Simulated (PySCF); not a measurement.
# N2H4: a look at the electrons

For N2H4, the scripts below analyse its density (charges, bond critical points, surface potential), compute its lowest excited states and measure its response to a uniform field.

Computed with PySCF 2.14.0. Level: levels as typed in each script, gas phase, geometry from GFN2-xTB.

### Step 1. Where the work starts

SMILES `NN`, 6 atoms, charge 0, spin multiplicity 1.

Bond lengths: N1–N2 1.466 Å, N1–H3 1.020 Å, N1–H4 1.019 Å, N2–H5 1.020 Å, N2–H6 1.019 Å. Angles: N2–N1–H3 105.6°, N2–N1–H4 105.6°, H3–N1–H4 106.1°, N1–N2–H5 105.6°, N1–N2–H6 105.6°, H5–N2–H6 106.1°.

Coordinates:

```mol
H4N2
  3D, bonds by distance, orders not assigned

  6  5  0  0  0  0  0  0  0  0999 V2000
    0.7184   -0.0000   -0.1464 N   0  0
   -0.7184   -0.0000    0.1464 N   0  0
    1.0962    0.8149    0.3359 H   0  0
    1.0962   -0.8148    0.3359 H   0  0
   -1.0962    0.8149   -0.3359 H   0  0
   -1.0962   -0.8148   -0.3359 H   0  0
  1  2  8  0
  1  3  8  0
  1  4  8  0
  2  5  8  0
  2  6  8  0
M  END
```

### Step 2. Density, bond paths and surface potential (B3LYP/cc-pvdz)

input.py reads:

```python
import numpy as np
from pyscf import gto, scf, dft
from pyscf.scf import atom_ks, atom_hf
from scipy.linalg import block_diag

def solve(mol, dm0=None, hcore=None):
    mf = (dft.UKS if mol.spin else dft.RKS)(mol, xc='b3lyp')
    mf.grids.level = 3
    mf = mf.density_fit(auxbasis='def2-universal-jkfit')
    mf.conv_tol, mf.max_cycle = 1e-8, 80
    if hcore is not None:
        mf.get_hcore = lambda *args: hcore
    mf.kernel(dm0)
    if not mf.converged:
        mf = mf.newton().run(mf.mo_coeff, mf.mo_occ, max_cycle=30)
    assert mf.converged, 'SCF not converged'
    return mf

mol = gto.M(atom='''
N      0.71839    -0.00001    -0.14643
N     -0.71839    -0.00001     0.14643
H      1.09620     0.81489     0.33586
H      1.09620    -0.81485     0.33586
H     -1.09620     0.81489    -0.33586
H     -1.09620    -0.81485    -0.33586
''', basis='cc-pvdz', charge=0, spin=0, verbose=4)
mf = solve(mol)
mf.analyze()
# spherically averaged free atoms, for the promolecule
atm = atom_ks.get_atm_nrks(mol, xc='b3lyp')
pro = block_diag(*[(atm[a[0]][2] * atm[a[0]][3]) @ atm[a[0]][2].T for a in mol._atom])
np.savez('result.npz', e=mf.e_tot, c=mf.mo_coeff, occ=mf.mo_occ, eps=mf.mo_energy, pro=pro, dip=mf.dip_moment(verbose=0), s2=mf.spin_square()[0])
```

Command:

```bash
$ OMP_NUM_THREADS=1 python input.py
```

### Step 4. Excited states (B3LYP/def2-tzvp)

Changes to input.py since step 2:

```diff
@@ -1,3 +1,3 @@
 import numpy as np
-from pyscf import gto, scf, dft
+from pyscf import gto, scf, dft, tdscf
 from pyscf.scf import atom_ks, atom_hf
@@ -25,5 +25,11 @@
 H     -1.09620    -0.81485    -0.33586
-''', basis='cc-pvdz', charge=0, spin=0, verbose=4)
+''', basis='def2-tzvp', charge=0, spin=0, verbose=4)
 mf = solve(mol)
-mf.analyze()
+td = mf.TDA()
+td.nstates, td.singlet, td.conv_tol = 5, True, 1e-5
+td.kernel()
+td.analyze()
+x, y = np.array([p[0] for p in td.xy]), np.array([p[1] + 0 * p[0] for p in td.xy])
+f, mu = td.oscillator_strength(), td.transition_dipole()
+nto = [td.get_nto(state=i + 1, verbose=4) for i in range(len(td.e))]
 # spherically averaged free atoms, for the promolecule
@@ -31,2 +37,2 @@
 pro = block_diag(*[(atm[a[0]][2] * atm[a[0]][3]) @ atm[a[0]][2].T for a in mol._atom])
-np.savez('result.npz', e=mf.e_tot, c=mf.mo_coeff, occ=mf.mo_occ, eps=mf.mo_energy, pro=pro, dip=mf.dip_moment(verbose=0), s2=mf.spin_square()[0])
+np.savez('result.npz', e=td.e, f=f, ok=td.converged, w=[n[0] for n in nto], nto=[n[1] for n in nto], x=x, y=y, c=mf.mo_coeff, occ=mf.mo_occ, eps=mf.mo_energy, pro=pro, mu=mu)
```

### Step 6. Response to an electric field (wB97X/6-31+g*)

input.py reads:

```python
import numpy as np
from pyscf import gto, scf, dft
from pyscf.scf import atom_ks, atom_hf
from scipy.linalg import block_diag

def solve(mol, dm0=None, hcore=None):
    mf = (dft.UKS if mol.spin else dft.RKS)(mol, xc='wb97x')
    mf.grids.level = 3
    mf = mf.density_fit(auxbasis='def2-universal-jkfit')
    mf.conv_tol, mf.max_cycle = 1e-8, 80
    if hcore is not None:
        mf.get_hcore = lambda *args: hcore
    mf.kernel(dm0)
    if not mf.converged:
        mf = mf.newton().run(mf.mo_coeff, mf.mo_occ, max_cycle=30)
    assert mf.converged, 'SCF not converged'
    return mf

mol = gto.M(atom='''
N      0.71839    -0.00001    -0.14643
N     -0.71839    -0.00001     0.14643
H      1.09620     0.81489     0.33586
H      1.09620    -0.81485     0.33586
H     -1.09620     0.81489    -0.33586
H     -1.09620    -0.81485    -0.33586
''', basis='6-31+g*', charge=0, spin=0, verbose=4)
field = np.array([0.0, 0.002, 0.0])  # atomic units
mol.set_common_orig(mol.atom_charges() @ mol.atom_coords() / mol.atom_charges().sum())
mf = solve(mol)
out = dict(dm0=mf.make_rdm1(), d0=mf.dip_moment(unit='AU'), e0=mf.e_tot)
for name, sign in (('p', 1), ('m', -1)):
    h = mf.get_hcore() + sign * np.einsum('x,xij->ij', field, mol.intor('int1e_r'))
    mi = solve(mol, mf.make_rdm1(), h)
    out.update({'dm' + name: mi.make_rdm1(), 'd' + name: mi.dip_moment(unit='AU'), 'e' + name: mi.e_tot})
# spherically averaged free atoms, for the promolecule
atm = atom_ks.get_atm_nrks(mol, xc='wb97x')
pro = block_diag(*[(atm[a[0]][2] * atm[a[0]][3]) @ atm[a[0]][2].T for a in mol._atom])
np.savez('result.npz', pro=pro, **out)
```

(Steps that only read results are left out.)

Q: Predict the outcome of this session. Wanted: dipole moment; HOMO, LUMO; lowest singlet excitation; polarisability along the field.

**Answer**, as computed:

| quantity | value |
| --- | --- |
| dipole moment (B3LYP/cc-pvdz) | 0.00 D |
| HOMO, LUMO (B3LYP/cc-pvdz) | -5.02, 1.63 eV |
| lowest singlet excitation (B3LYP/def2-tzvp) | 4.95 eV |
| polarisability along the field (wB97X/6-31+g*) | 17.6 bohr³ |

What this shows: At B3LYP/cc-pvdz: The highest Hirshfeld charge is on H3, H4, H5 and H6 (+0.10 e), the lowest on N1 and N2 (−0.21 e). Against the measured dipole moment of H4N2, 1.75 D (NIST CCCBDB Release 22 (SRD 101), experimental dipoles), the calculated 0.00 D is off by -1.75 D. So large a miss can be the level of theory's own, or it may mean another phase, state or a wrong row. The geometry is from GFN2-xTB, and vibration is left out. The geometry was not optimised at these levels.

**Sources of the measured values.**

NIST CCCBDB Release 22 (SRD 101), experimental dipoles reports, for the gas of H4N2: dipole moment 1.75 D.

Cost: 3 timed runs behind this (inputs of 6 atoms) took 2.6 to 29 s of wall time each, on one thread of Intel Xeon Platinum 8488C (Sapphire Rapids). The hosts were shared with other jobs.
